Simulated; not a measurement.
# BeSiH (doublet): PBE, BLYP, r2SCAN, B97M-V, PBE0, B3LYP, wB97M-V, B2PLYP over vertical spin and charge gaps, def2-QZVPP, part 2 of 3

Gaussian basis; def2-QZVPP, all electrons in the functionals, frozen cores in the correlation of double hybrids and RPA. The steps go on from the part before.

## Step 14: B97M-V, charge 0, doublet

in.yaml reads:

```yaml
crystal:
  periodic: [false, false, false]
  atoms:
    - {symbol: Si, position_ang: [0.000000, -0.005066, 0.517543]}
    - {symbol: Be, position_ang: [0.000000, -0.120419, -1.549250]}
    - {symbol: H, position_ang: [0.000000, 1.217853, -0.568810]}
basis:
  gaussian: {orbitals: "def2-QZVPP.json"}
magnetization: {spin_polarized: true, initial_magnetization: 1}
hamiltonian: {xc: {name: B97M-V}}
```

Launch:

```bash
dft run in.yaml --threads 1 --pin off --events-out ev --progress --plain --max-ram 2393MiB
```

Output, cut to the lines that bear on the results:

```text
Functional definition: B97M-V
  name "B97M-V"
  cite "Mardirossian & Head-Gordon, J. Chem. Phys. 142, 074111 (2015) doi:10.1063/1.4907719"
  cite "Becke, J. Chem. Phys. 107, 8554 (1997) doi:10.1063/1.475007"
  cite "Vydrov & Van Voorhis, J. Chem. Phys. 133, 244103 (2010) doi:10.1063/1.3521275"
  # Of w^i u^j: cxij and so on, Table III.
[...]
  gx(w, u) = cx00 + cx01*u + cx02*u^2 + (cx10 + cx11*u)*w
[...]
  gos(w, u) = cos00 + cos01*u + cos03*u^3 + cos10*w + cos32*w^3*u^2
[...]
      + integral(e_c_pw_mod_opposite_spin*gos(b97_w_opposite, b97_u_opposite)) + vv10(b, c)
583 factors; their error is unknown
[...]
mean field -8290.53465885 eV, -304.6715291865 hartree, gradient 9.3e-6 eV, S^2 0.804381; 7 other end points of the search recorded, 0 dependent functions left out
reference -8290.53471177 eV, -304.6715311313 hartree; 10, 9 occupied and 126, 127 virtual orbitals, 583 factors
Total energy: -8290.53471177 eV, -304.6715311313 hartree
```

Run time: 30 s. Hardware: 1 thread of Arm Neoverse V2, shared host; peak memory 0.28 GiB.

From the report: ⟨S²⟩ of the determinant 0.804 (pure doublet: 0.75).

## Step 15: B97M-V, charge 0, quartet

Changes to in.yaml since step 14:

```diff
@@ -8,3 +8,3 @@
   gaussian: {orbitals: "def2-QZVPP.json"}
-magnetization: {spin_polarized: true, initial_magnetization: 1}
+magnetization: {spin_polarized: true, initial_magnetization: 3}
 hamiltonian: {xc: {name: B97M-V}}
```

The command is unchanged.

Output, cut to the lines that bear on the results:

```text
Functional definition: B97M-V
  name "B97M-V"
  cite "Mardirossian & Head-Gordon, J. Chem. Phys. 142, 074111 (2015) doi:10.1063/1.4907719"
  cite "Becke, J. Chem. Phys. 107, 8554 (1997) doi:10.1063/1.475007"
  cite "Vydrov & Van Voorhis, J. Chem. Phys. 133, 244103 (2010) doi:10.1063/1.3521275"
  # Of w^i u^j: cxij and so on, Table III.
[...]
  gx(w, u) = cx00 + cx01*u + cx02*u^2 + (cx10 + cx11*u)*w
[...]
  gos(w, u) = cos00 + cos01*u + cos03*u^3 + cos10*w + cos32*w^3*u^2
[...]
      + integral(e_c_pw_mod_opposite_spin*gos(b97_w_opposite, b97_u_opposite)) + vv10(b, c)
583 factors; their error is unknown
[...]
mean field -8289.57731318 eV, -304.6363473820 hartree, gradient 4.0e-5 eV, S^2 3.762495; 0 other end points of the search recorded, 0 dependent functions left out
reference -8289.57736937 eV, -304.6363494470 hartree; 11, 8 occupied and 125, 128 virtual orbitals, 583 factors
Total energy: -8289.57736937 eV, -304.6363494470 hartree
```

Run time: 10 s. Hardware: 1 thread of Arm Neoverse V2, shared host; peak memory 0.26 GiB.

From the report: ⟨S²⟩ of the determinant 3.762 (pure quartet: 3.75).

From charge 0, doublet: +0.957 eV.

## Step 16: B97M-V, charge 1, singlet

Changes to in.yaml since step 15:

```diff
@@ -8,3 +8,4 @@
   gaussian: {orbitals: "def2-QZVPP.json"}
-magnetization: {spin_polarized: true, initial_magnetization: 3}
+total_charge: 1
+magnetization: {spin_polarized: true, initial_magnetization: 0}
 hamiltonian: {xc: {name: B97M-V}}
```

Same command.

Output, cut to the lines that bear on the results:

```text
Functional definition: B97M-V
  name "B97M-V"
  cite "Mardirossian & Head-Gordon, J. Chem. Phys. 142, 074111 (2015) doi:10.1063/1.4907719"
  cite "Becke, J. Chem. Phys. 107, 8554 (1997) doi:10.1063/1.475007"
  cite "Vydrov & Van Voorhis, J. Chem. Phys. 133, 244103 (2010) doi:10.1063/1.3521275"
  # Of w^i u^j: cxij and so on, Table III.
[...]
  gx(w, u) = cx00 + cx01*u + cx02*u^2 + (cx10 + cx11*u)*w
[...]
  gos(w, u) = cos00 + cos01*u + cos03*u^3 + cos10*w + cos32*w^3*u^2
[...]
      + integral(e_c_pw_mod_opposite_spin*gos(b97_w_opposite, b97_u_opposite)) + vv10(b, c)
583 factors; their error is unknown
[...]
mean field -8282.80392208 eV, -304.3874298505 hartree, gradient 1.3e-5 eV, S^2 0.168316; 8 other end points of the search recorded, 0 dependent functions left out
reference -8282.80398324 eV, -304.3874320979 hartree; 9, 9 occupied and 127, 127 virtual orbitals, 583 factors
Total energy: -8282.80398324 eV, -304.3874320979 hartree
```

It took 37 s on 1 thread of Arm Neoverse V2, shared host; peak memory 0.31 GiB.

From the report: ⟨S²⟩ of the determinant 0.168 (pure singlet: 0.00).

From charge 0, doublet: +7.731 eV.

## Step 17: B97M-V, charge 1, triplet

Changes to in.yaml since step 16:

```diff
@@ -9,3 +9,3 @@
 total_charge: 1
-magnetization: {spin_polarized: true, initial_magnetization: 0}
+magnetization: {spin_polarized: true, initial_magnetization: 2}
 hamiltonian: {xc: {name: B97M-V}}
```

The command is unchanged.

Output, cut to the lines that bear on the results:

```text
Functional definition: B97M-V
  name "B97M-V"
  cite "Mardirossian & Head-Gordon, J. Chem. Phys. 142, 074111 (2015) doi:10.1063/1.4907719"
  cite "Becke, J. Chem. Phys. 107, 8554 (1997) doi:10.1063/1.475007"
  cite "Vydrov & Van Voorhis, J. Chem. Phys. 133, 244103 (2010) doi:10.1063/1.3521275"
  # Of w^i u^j: cxij and so on, Table III.
[...]
  gx(w, u) = cx00 + cx01*u + cx02*u^2 + (cx10 + cx11*u)*w
[...]
  gos(w, u) = cos00 + cos01*u + cos03*u^3 + cos10*w + cos32*w^3*u^2
[...]
      + integral(e_c_pw_mod_opposite_spin*gos(b97_w_opposite, b97_u_opposite)) + vv10(b, c)
583 factors; their error is unknown
[...]
mean field -8282.26286946 eV, -304.3675465331 hartree, gradient 8.1e-5 eV, S^2 2.009447; 3 other end points of the search recorded, 0 dependent functions left out
reference -8282.26293922 eV, -304.3675490968 hartree; 10, 8 occupied and 126, 128 virtual orbitals, 583 factors
Total energy: -8282.26293922 eV, -304.3675490968 hartree
```

Run time: 18 s. Hardware: 1 thread of Arm Neoverse V2, shared host; peak memory 0.28 GiB.

From the report: ⟨S²⟩ of the determinant 2.009 (pure triplet: 2.00).

From charge 0, doublet: +8.272 eV.

## Step 18: PBE0, charge 0, doublet

Changes to in.yaml since step 17:

```diff
@@ -8,4 +8,4 @@
   gaussian: {orbitals: "def2-QZVPP.json"}
-total_charge: 1
-magnetization: {spin_polarized: true, initial_magnetization: 2}
-hamiltonian: {xc: {name: B97M-V}}
+magnetization: {spin_polarized: true, initial_magnetization: 1}
+hamiltonian: {xc: {name: PBE0}}
+output: {orbitals: {seedname: orbitals}}
```

The command is unchanged.

Output, cut to the lines that bear on the results:

```text
Functional definition: PBE0
  name "PBE0"
  cite "Adamo & Barone, J. Chem. Phys. 110, 6158 (1999) doi:10.1063/1.478522"
  cite "Perdew, Burke & Ernzerhof, Phys. Rev. Lett. 77, 3865 (1996) doi:10.1103/PhysRevLett.77.3865"
  parent pbe
[...]
603 factors; their error is unknown
[...]
mean field -8287.78953795 eV, -304.5706478543 hartree, gradient 1.5e-5 eV, S^2 1.053741; 5 other end points of the search recorded, 0 dependent functions left out
reference -8287.78956665 eV, -304.5706489088 hartree; 10, 9 occupied and 126, 127 virtual orbitals, 603 factors
Total energy: -8287.78956665 eV, -304.5706489088 hartree
```

It took 9.5 s on 1 thread of Arm Neoverse V2, shared host.

From the report: ⟨S²⟩ of the determinant 1.054 (pure doublet: 0.75).

## Step 19: PBE0, charge 0, quartet

Changes to in.yaml since step 18:

```diff
@@ -8,3 +8,3 @@
   gaussian: {orbitals: "def2-QZVPP.json"}
-magnetization: {spin_polarized: true, initial_magnetization: 1}
+magnetization: {spin_polarized: true, initial_magnetization: 3}
 hamiltonian: {xc: {name: PBE0}}
```

The command is unchanged.

Output, cut to the lines that bear on the results:

```text
Functional definition: PBE0
  name "PBE0"
  cite "Adamo & Barone, J. Chem. Phys. 110, 6158 (1999) doi:10.1063/1.478522"
  cite "Perdew, Burke & Ernzerhof, Phys. Rev. Lett. 77, 3865 (1996) doi:10.1103/PhysRevLett.77.3865"
  parent pbe
[...]
603 factors; their error is unknown
[...]
mean field -8287.09833027 eV, -304.5452464404 hartree, gradient 4.0e-5 eV, S^2 3.764708; 0 other end points of the search recorded, 0 dependent functions left out
reference -8287.09836097 eV, -304.5452475686 hartree; 11, 8 occupied and 125, 128 virtual orbitals, 603 factors
Total energy: -8287.09836097 eV, -304.5452475686 hartree
```

Run time: 3.3 s. Hardware: 1 thread of Arm Neoverse V2, shared host.

From the report: ⟨S²⟩ of the determinant 3.765 (pure quartet: 3.75).

From charge 0, doublet: +0.691 eV.

## Step 20: PBE0, charge 1, singlet

Changes to in.yaml since step 19:

```diff
@@ -8,3 +8,4 @@
   gaussian: {orbitals: "def2-QZVPP.json"}
-magnetization: {spin_polarized: true, initial_magnetization: 3}
+total_charge: 1
+magnetization: {spin_polarized: true, initial_magnetization: 0}
 hamiltonian: {xc: {name: PBE0}}
```

Launched as before.

Output, cut to the lines that bear on the results:

```text
Functional definition: PBE0
  name "PBE0"
  cite "Adamo & Barone, J. Chem. Phys. 110, 6158 (1999) doi:10.1063/1.478522"
  cite "Perdew, Burke & Ernzerhof, Phys. Rev. Lett. 77, 3865 (1996) doi:10.1103/PhysRevLett.77.3865"
  parent pbe
[...]
603 factors; their error is unknown
[...]
mean field -8279.98071475 eV, -304.2836788945 hartree, gradient 1.5e-5 eV, S^2 0.371430; 5 other end points of the search recorded, 0 dependent functions left out
reference -8279.98074666 eV, -304.2836800673 hartree; 9, 9 occupied and 127, 127 virtual orbitals, 603 factors
Total energy: -8279.98074666 eV, -304.2836800673 hartree
```

It took 11 s on 1 thread of Arm Neoverse V2, shared host; peak memory 0.26 GiB.

From the report: ⟨S²⟩ of the determinant 0.371 (pure singlet: 0.00).

From charge 0, doublet: +7.809 eV.

## Step 21: PBE0, charge 1, triplet

Changes to in.yaml since step 20:

```diff
@@ -9,3 +9,3 @@
 total_charge: 1
-magnetization: {spin_polarized: true, initial_magnetization: 0}
+magnetization: {spin_polarized: true, initial_magnetization: 2}
 hamiltonian: {xc: {name: PBE0}}
```

Launched as before.

Output, cut to the lines that bear on the results:

```text
Functional definition: PBE0
  name "PBE0"
  cite "Adamo & Barone, J. Chem. Phys. 110, 6158 (1999) doi:10.1063/1.478522"
  cite "Perdew, Burke & Ernzerhof, Phys. Rev. Lett. 77, 3865 (1996) doi:10.1103/PhysRevLett.77.3865"
  parent pbe
[...]
603 factors; their error is unknown
[...]
mean field -8279.54505692 eV, -304.2676687645 hartree, gradient 1.8e-5 eV, S^2 2.010955; 1 other end points of the search recorded, 0 dependent functions left out
reference -8279.54509310 eV, -304.2676700942 hartree; 10, 8 occupied and 126, 128 virtual orbitals, 603 factors
Total energy: -8279.54509310 eV, -304.2676700942 hartree
```

It took 3.5 s on 1 thread of Arm Neoverse V2, shared host.

From the report: ⟨S²⟩ of the determinant 2.011 (pure triplet: 2.00).

From charge 0, doublet: +8.244 eV.

## Step 22: B3LYP, charge 0, doublet

Changes to in.yaml since step 21:

```diff
@@ -8,5 +8,3 @@
   gaussian: {orbitals: "def2-QZVPP.json"}
-total_charge: 1
-magnetization: {spin_polarized: true, initial_magnetization: 2}
-hamiltonian: {xc: {name: PBE0}}
-output: {orbitals: {seedname: orbitals}}
+magnetization: {spin_polarized: true, initial_magnetization: 1}
+hamiltonian: {xc: {name: B3LYP}}
```

Same command.

Output, cut to the lines that bear on the results:

```text
Functional definition: B3LYP
  name "B3LYP"
  cite "Stephens, Devlin, Chabalowski & Frisch, J. Phys. Chem. 98, 11623 (1994) doi:10.1021/j100096a001"
  cite "Becke, Phys. Rev. A 38, 3098 (1988) doi:10.1103/PhysRevA.38.3098"
  cite "Lee, Yang & Parr, Phys. Rev. B 37, 785 (1988) doi:10.1103/PhysRevB.37.785"
  cite "Vosko, Wilk & Nusair, Can. J. Phys. 58, 1200 (1980) doi:10.1139/p80-159"
[...]
598 factors; their error is unknown
[...]
mean field -8292.60843480 eV, -304.7477390471 hartree, gradient 1.6e-5 eV, S^2 0.898982; 3 other end points of the search recorded, 0 dependent functions left out
reference -8292.60862834 eV, -304.7477461593 hartree; 10, 9 occupied and 126, 127 virtual orbitals, 598 factors
Total energy: -8292.60862834 eV, -304.7477461593 hartree
```

It took 9 s on 1 thread of Arm Neoverse V2, shared host; peak memory 0.27 GiB.

From the report: ⟨S²⟩ of the determinant 0.899 (pure doublet: 0.75).

## Step 23: B3LYP, charge 0, quartet

Changes to in.yaml since step 22:

```diff
@@ -8,3 +8,3 @@
   gaussian: {orbitals: "def2-QZVPP.json"}
-magnetization: {spin_polarized: true, initial_magnetization: 1}
+magnetization: {spin_polarized: true, initial_magnetization: 3}
 hamiltonian: {xc: {name: B3LYP}}
```

Same command.

Output, cut to the lines that bear on the results:

```text
Functional definition: B3LYP
  name "B3LYP"
  cite "Stephens, Devlin, Chabalowski & Frisch, J. Phys. Chem. 98, 11623 (1994) doi:10.1021/j100096a001"
  cite "Becke, Phys. Rev. A 38, 3098 (1988) doi:10.1103/PhysRevA.38.3098"
  cite "Lee, Yang & Parr, Phys. Rev. B 37, 785 (1988) doi:10.1103/PhysRevB.37.785"
  cite "Vosko, Wilk & Nusair, Can. J. Phys. 58, 1200 (1980) doi:10.1139/p80-159"
[...]
598 factors; their error is unknown
[...]
mean field -8291.77814657 eV, -304.7172265175 hartree, gradient 6.0e-5 eV, S^2 3.758901; 0 other end points of the search recorded, 0 dependent functions left out
reference -8291.77834048 eV, -304.7172336434 hartree; 11, 8 occupied and 125, 128 virtual orbitals, 598 factors
Total energy: -8291.77834048 eV, -304.7172336434 hartree
```

Wall time 3.3 s (1 thread of Arm Neoverse V2, shared host).

From the report: ⟨S²⟩ of the determinant 3.759 (pure quartet: 3.75).

From charge 0, doublet: +0.830 eV.

## Step 24: B3LYP, charge 1, singlet

Changes to in.yaml since step 23:

```diff
@@ -8,3 +8,4 @@
   gaussian: {orbitals: "def2-QZVPP.json"}
-magnetization: {spin_polarized: true, initial_magnetization: 3}
+total_charge: 1
+magnetization: {spin_polarized: true, initial_magnetization: 0}
 hamiltonian: {xc: {name: B3LYP}}
```

The command is unchanged.

Output, cut to the lines that bear on the results:

```text
Functional definition: B3LYP
  name "B3LYP"
  cite "Stephens, Devlin, Chabalowski & Frisch, J. Phys. Chem. 98, 11623 (1994) doi:10.1021/j100096a001"
  cite "Becke, Phys. Rev. A 38, 3098 (1988) doi:10.1103/PhysRevA.38.3098"
  cite "Lee, Yang & Parr, Phys. Rev. B 37, 785 (1988) doi:10.1103/PhysRevB.37.785"
  cite "Vosko, Wilk & Nusair, Can. J. Phys. 58, 1200 (1980) doi:10.1139/p80-159"
[...]
598 factors; their error is unknown
[...]
mean field -8284.90178325 eV, -304.4645248262 hartree, gradient 2.6e-6 eV, S^2 0.125825; 5 other end points of the search recorded, 0 dependent functions left out
reference -8284.90199421 eV, -304.4645325790 hartree; 9, 9 occupied and 127, 127 virtual orbitals, 598 factors
Total energy: -8284.90199421 eV, -304.4645325790 hartree
```

Wall time 12 s (1 thread of Arm Neoverse V2, shared host); peak memory 0.28 GiB.

From the report: ⟨S²⟩ of the determinant 0.126 (pure singlet: 0.00).

From charge 0, doublet: +7.707 eV.

## Step 25: B3LYP, charge 1, triplet

Changes to in.yaml since step 24:

```diff
@@ -9,3 +9,3 @@
 total_charge: 1
-magnetization: {spin_polarized: true, initial_magnetization: 0}
+magnetization: {spin_polarized: true, initial_magnetization: 2}
 hamiltonian: {xc: {name: B3LYP}}
```

The command is unchanged.

Output, cut to the lines that bear on the results:

```text
Functional definition: B3LYP
  name "B3LYP"
  cite "Stephens, Devlin, Chabalowski & Frisch, J. Phys. Chem. 98, 11623 (1994) doi:10.1021/j100096a001"
  cite "Becke, Phys. Rev. A 38, 3098 (1988) doi:10.1103/PhysRevA.38.3098"
  cite "Lee, Yang & Parr, Phys. Rev. B 37, 785 (1988) doi:10.1103/PhysRevB.37.785"
  cite "Vosko, Wilk & Nusair, Can. J. Phys. 58, 1200 (1980) doi:10.1139/p80-159"
[...]
598 factors; their error is unknown
[...]
mean field -8284.29965558 eV, -304.4423970427 hartree, gradient 2.7e-5 eV, S^2 2.006770; 1 other end points of the search recorded, 0 dependent functions left out
reference -8284.29987022 eV, -304.4424049306 hartree; 10, 8 occupied and 126, 128 virtual orbitals, 598 factors
Total energy: -8284.29987022 eV, -304.4424049306 hartree
```

It took 4.2 s on 1 thread of Arm Neoverse V2, shared host.

From the report: ⟨S²⟩ of the determinant 2.007 (pure triplet: 2.00).

From charge 0, doublet: +8.309 eV.

(Continued in part 3 of 3.)
